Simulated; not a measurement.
# CHSi (doublet): one geometry, many settings at distance Si1–H3 = 1.817 Å, part 2 of 2

Gaussian basis; the settings change from run to run. The steps go on from the part before.

### Step 8. CASSCF(1,2)/6-31G

Input file in.yaml:

```yaml
crystal:
  periodic: [false, false, false]
  atoms:
    - {symbol: Si, position_ang: [0.000000, 0.000000, -0.030243]}
    - {symbol: C, position_ang: [0.000000, 0.000000, -1.756513]}
    - {symbol: H, position_ang: [0.000000, 0.000000, 1.786757]}
basis:
  gaussian: {orbitals: 6-31G}
magnetization: {spin_polarized: false, initial_magnetization: 1}
correlation: {active_space: {window: {electrons: 1, orbitals: 2}}}
accuracy: high
```

On the command line:

```sh
> dft run in.yaml --threads 1 --pin off --events-out ev --progress --plain --max-ram 2393MiB
```

Log:

```text
Functional definition: HF
  name "HF"
  cite "Fock, Z. Phys. 61, 126 (1930) doi:10.1007/BF01340294"
  parent pbe
  exchange = exact_x
  correlation = 0
516 factors; integrals over basis functions are off by at most 3.3e-9 eV
mean field evaluation 1: about -8898.1380 eV, gradient 1.5e1 eV
mean field evaluation 2: about -8898.1404 eV, gradient 1.5e1 eV
mean field evaluation 4: about -8899.0859 eV, gradient 2.0e0 eV
mean field evaluation 8: about -8899.1578 eV, gradient 1.8e-1 eV
mean field evaluation 16: about -8899.1613 eV, gradient 2.3e-8 eV
mean field evaluation 32: about -8898.8488 eV, gradient 2.5e0 eV
mean field -8899.16129482 eV, -327.0381455165 hartree, gradient 2.3e-8 eV, S^2 0.750000; 8 other end points of the search recorded, 0 dependent functions left out
reference -8899.16129482 eV, -327.0381455165 hartree; 11, 10 occupied and 13, 14 virtual orbitals, 516 factors
state -8899.16129482 eV, -327.0381455165 hartree
Total energy: -8899.16129482 eV, -327.0381455165 hartree
```

Run time: 0.78 s. Hardware: 1 thread of Arm Neoverse V1, shared host.

From the report: 2 determinants; active occupations 1.00, 0.00. With so small a space the active step adds no correlation: the energy is the mean field's.

### Step 9. MRCISD+Q(3,3)/6-31G

Edit in.yaml of step 8 so:

```diff
@@ -7,5 +7,4 @@
 basis:
-  gaussian: {orbitals: 6-31G}
+  gaussian: {orbitals: 6-31G, fitting: {mean_field: def2-universal-jkfit}}
 magnetization: {spin_polarized: false, initial_magnetization: 1}
-correlation: {active_space: {window: {electrons: 1, orbitals: 2}}}
-accuracy: high
+correlation: {method: fic_mrcisd_q, electrons: valence, active_space: {window: {electrons: 3, orbitals: 3}}}
```

Same command.

Log:

```text
Functional definition: HF
  name "HF"
  cite "Fock, Z. Phys. 61, 126 (1930) doi:10.1007/BF01340294"
  parent pbe
  exchange = exact_x
  correlation = 0
221 factors; integrals over basis functions are off by at most 1.1e-1 eV
mean field evaluation 1: about -8898.1407 eV, gradient 1.5e1 eV
mean field evaluation 2: about -8897.8474 eV, gradient 1.8e1 eV
mean field evaluation 4: about -8899.1313 eV, gradient 8.8e-1 eV
mean field evaluation 8: about -8899.1609 eV, gradient 1.6e-5 eV
mean field evaluation 16: about -8898.8117 eV, gradient 3.4e0 eV
mean field evaluation 32: about -8898.2082 eV, gradient 1.2e-1 eV
mean field -8899.16092508 eV, -327.0381319288 hartree, gradient 1.8e-6 eV, S^2 0.750000; 8 other end points of the search recorded, 0 dependent functions left out
reference -8899.16092508 eV, -327.0381319288 hartree; 11, 10 occupied and 13, 14 virtual orbitals, 221 factors
state -8900.05593957 eV, -327.0710231045 hartree
contracted CI cycle   1: correlation 0.00000000 eV, 0.0000000000 hartree, residual 1.21e1 eV
contracted CI cycle   2: correlation -3.29630456 eV, -0.1211369583 hartree, residual 3.30e0 eV
contracted CI cycle   3: correlation -3.60768249 eV, -0.1325798861 hartree, residual 1.24e0 eV
contracted CI cycle   4: correlation -3.65312685 eV, -0.1342499356 hartree, residual 4.62e-1 eV
contracted CI cycle   5: correlation -3.66138772 eV, -0.1345535168 hartree, residual 2.30e-1 eV
contracted CI cycle   6: correlation -3.66315267 eV, -0.1346183778 hartree, residual 1.05e-1 eV
contracted CI cycle   7: correlation -3.66345799 eV, -0.1346295978 hartree, residual 3.91e-2 eV
contracted CI cycle   8: correlation -3.66350890 eV, -0.1346314687 hartree, residual 1.60e-2 eV
contracted CI cycle   9: correlation -3.66351800 eV, -0.1346318031 hartree, residual 6.97e-3 eV
contracted CI cycle  10: correlation -3.66351932 eV, -0.1346318517 hartree, residual 2.41e-3 eV
contracted CI cycle  11: correlation -3.66351947 eV, -0.1346318572 hartree, residual 8.95e-4 eV
state -8900.05593957 eV, -327.0710231045 hartree; corrected -8904.21676579 eV, -327.2239306479 hartree
Total energy: -8904.21676579 eV, -327.2239306479 hartree
```

It took 0.66 s on 1 thread of Arm Neoverse V1, shared host.

From the report: 5 determinants; active occupations 1.85, 1.00, 0.15.

### Step 10. CCSD/def2-mTZVP

Input file in.yaml:

```yaml
crystal:
  periodic: [false, false, false]
  atoms:
    - {symbol: Si, position_ang: [0.000000, 0.000000, -0.030243]}
    - {symbol: C, position_ang: [0.000000, 0.000000, -1.756513]}
    - {symbol: H, position_ang: [0.000000, 0.000000, 1.786757]}
basis:
  gaussian: {orbitals: def2-mTZVP}
magnetization: {spin_polarized: false, initial_magnetization: 1}
hamiltonian: {xc: {name: PBE0}}
correlation: {method: ccsd, electrons: outside_noble_gas}
accuracy: high
```

The command is unchanged.

Log:

```text
Functional definition: PBE0
  name "PBE0"
  cite "Adamo & Barone, J. Chem. Phys. 110, 6158 (1999) doi:10.1063/1.478522"
  cite "Perdew, Burke & Ernzerhof, Phys. Rev. Lett. 77, 3865 (1996) doi:10.1103/PhysRevLett.77.3865"
  parent pbe
  parameter a = 0.25
  parameter kappa = 0.804
  parameter beta = 0.06672455060314922
  exchange = (1 - a)*pbe_x(kappa = kappa, mu = beta*pi^2/3) + a*exact_x
  correlation = pbe_c(beta = beta)
744 factors; integrals over basis functions are off by at most 4.0e-9 eV
mean field evaluation 1: about -8910.9842 eV, gradient 4.8e1 eV
mean field evaluation 2: about -8910.9845 eV, gradient 4.8e1 eV
mean field evaluation 4: about -8917.6344 eV, gradient 1.5e1 eV
mean field evaluation 8: about -8918.8330 eV, gradient 3.3e-1 eV
mean field evaluation 16: about -8918.8336 eV, gradient 2.9e-5 eV
mean field evaluation 32: about -8897.7669 eV, gradient 2.5e1 eV
mean field -8918.83363829 eV, -327.7610908047 hartree, gradient 1.3e-8 eV, S^2 0.750000; 2 other end points of the search recorded, 0 dependent functions left out
mean field evaluation 64: about -8899.2617 eV, gradient 1.5e1 eV
unrestricted determinant -8901.69465002 eV, -327.1312446028 hartree, S^2 2.0516
6 core orbitals not correlated: weight in the atoms' cores, before any rotation towards them, 1.000 or more for the frozen orbitals, at most 0.000 for the correlated occupied ones
reference -8900.56699564 eV, -327.0898040688 hartree; 5, 4 occupied and 33, 34 virtual orbitals, 744 factors
second order -6.49131065 eV of doubles, -0.26106694 eV of singles
cycle   1  -6.12149365 eV  change    6.2e-1 eV  update   1.5e-1
cycle   2  -6.58310766 eV  change   -4.6e-1 eV  update   6.8e-2
cycle   3  -6.71062798 eV  change   -1.3e-1 eV  update   2.5e-2
cycle   4  -6.72930715 eV  change   -1.9e-2 eV  update   1.0e-2
cycle   5  -6.73616941 eV  change   -6.9e-3 eV  update   4.7e-3
cycle   6  -6.73465555 eV  change    1.5e-3 eV  update   2.1e-3
cycle   7  -6.73414587 eV  change    5.1e-4 eV  update   1.0e-3
cycle   8  -6.73486909 eV  change   -7.2e-4 eV  update   4.6e-4
cycle   9  -6.73457905 eV  change    2.9e-4 eV  update   2.2e-4
cycle  10  -6.73453915 eV  change    4.0e-5 eV  update   1.1e-4
cycle  11  -6.73458669 eV  change   -4.8e-5 eV  update   6.3e-5
cycle  12  -6.73453218 eV  change    5.5e-5 eV  update   3.3e-5
cycle  13  -6.73456966 eV  change   -3.7e-5 eV  update   1.8e-5
cycle  14  -6.73457673 eV  change   -7.1e-6 eV  update   8.3e-6
cycle  15  -6.73457216 eV  change    4.6e-6 eV  update   4.3e-6
cycle  16  -6.73457595 eV  change   -3.8e-6 eV  update   2.5e-6
cycle  17  -6.73457353 eV  change    2.4e-6 eV  update   1.4e-6
cycle  18  -6.73457268 eV  change    8.5e-7 eV  update   5.7e-7
cycle  19  -6.73457284 eV  change   -1.6e-7 eV  update   2.5e-7
cycle  20  -6.73457258 eV  change    2.6e-7 eV  update   1.4e-7
cycle  21  -6.73457264 eV  change   -6.4e-8 eV  update   7.3e-8
cycle  22  -6.73457268 eV  change   -3.3e-8 eV  update   4.9e-8
cycle  23  -6.73457119 eV  change    1.5e-6 eV  update   3.5e-7
cycle  24  -6.73457143 eV  change   -2.4e-7 eV  update   1.4e-7
cycle  25  -6.73457127 eV  change    1.6e-7 eV  update   6.2e-8
cycle  26  -6.73457127 eV  change   3.9e-10 eV  update   2.5e-8
cycle  27  -6.73457128 eV  change   -1.3e-8 eV  update   1.3e-8
cycle  28  -6.73457127 eV  change    8.8e-9 eV  update   6.5e-9
cycle  29  -6.73457128 eV  change   -3.2e-9 eV  update   3.6e-9
cycle  30  -6.73457128 eV  change    1.1e-9 eV  update   2.3e-9
cycle  31  -6.73457128 eV  change   5.7e-11 eV  update   1.3e-9
cycle  32  -6.73457128 eV  change   3.8e-11 eV  update  6.7e-10
WARN: the results are in doubt because among natural orbitals full CI differs from the method by -0.170 eV
Total energy: -8907.30156692 eV, -327.3372949984 hartree
In doubt: among natural orbitals full CI differs from the method by -0.170 eV
```

Run time: 4.2 s. Hardware: 1 thread of Arm Neoverse V1, shared host.

From the report: correlation -6.7346 eV; T1 0.013; largest double amplitude 0.13. The orbitals are Kohn-Sham ones, so correlation energy and T1 don't compare with those on Hartree-Fock orbitals. Mind the lines of doubt at the end of the log.

### Step 11. The runs in one table

Where basis and cores are those of an earlier FCI/6-31G run (-8904.3359 eV), and the state is the same kind, the miss against it is given. † marks a result that the program doubts.

```
                               level         correlated  functions  energy (eV)  from FCI (meV)    time
                 NEVPT2(3,2)/6-31G †  outside noble gas         24   -8903.1106          1225.3  0.42 s
                   MP2 on ROHF/6-31G                all         24   -8903.5455                  0.33 s
                   NEVPT2(9,5)/6-31G  outside noble gas         24   -8902.3805          1955.4  0.42 s
               CCSD(T) on ROHF/6-31G  outside noble gas         24   -8904.2511            84.8  0.36 s
                   NEVPT2(5,6)/6-31G                all         24   -8903.6433                   1.3 s
                 NEVPT2(7,4)/6-31G †                all         24   -8902.7533                  0.45 s
                   CASSCF(1,2)/6-31G                            24   -8899.1613          5174.6  0.78 s
                 MRCISD+Q(3,3)/6-31G            valence         24   -8904.2168                  0.66 s
CCSD/def2-mTZVP (on PBE0 orbitals) †  outside noble gas         44   -8907.3016                   4.2 s
```

### Step 12. Summary of results

This closing draws on all 2 parts.

```
quantity                                        value
    runs                                            9
quickest                    MP2 on ROHF/6-31G, 0.33 s
 slowest  CCSD/def2-mTZVP (on PBE0 orbitals) †, 4.2 s
```

**Reading.** Total energies in different bases, with other cores or another treatment of relativity can't be set against each other. CCSD/def2-mTZVP (on PBE0 orbitals) † took 13 times as long as MP2 on ROHF/6-31G; the jobs differ in more than the method. Among the correlated runs with a miss given, it spans +85 to +1955 meV. Hartree-Fock, CASSCF and CASCI lack dynamic correlation by design.
